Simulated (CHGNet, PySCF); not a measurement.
## Rock-salt LiF, lattice constant a

Reference value: 3.972 Å (measured, static lattice: zero-point anharmonic expansion removed, sources range from 3.964 to 3.974; as tabulated in Mejia-Rodriguez and Trickey (2018), arXiv:1807.09216).

Problem. Which of these levels comes closest to the reference?
A) Hartree–Fock (PySCF)
B) CHGNet 0.3.0 (CHGNet)
C) PBE (PySCF)
D) MP2 (PySCF)

Solution. A, Hartree–Fock (PySCF)

```tsv
level (code)	value (Å)	error (%)
CHGNet 0.3.0 (CHGNet)	4.091	+3.00
PBE (PySCF)	4.071 ± 0.02	+2.49
Hartree–Fock (PySCF)	3.994 ± 0.02	+0.55
MP2 (PySCF)	4.031 ± 0.02	+1.49
```

The best agreement in this table is that of Hartree–Fock (+0.55 %). CHGNet 0.3.0 (+3.00 %) misses by most. The miss of Hartree–Fock is about as large as its own bar of 0.02 Å. All 4 levels lie above the reference.

A ± on a computed value is a rough bar: the spread of its extrapolation, a floor set from checks against published values, or a statistical error.

Machine-learned potentials (CHGNet 0.3.0) are trained on DFT data, which may include these solids.

Differences are worked out from the printed values.
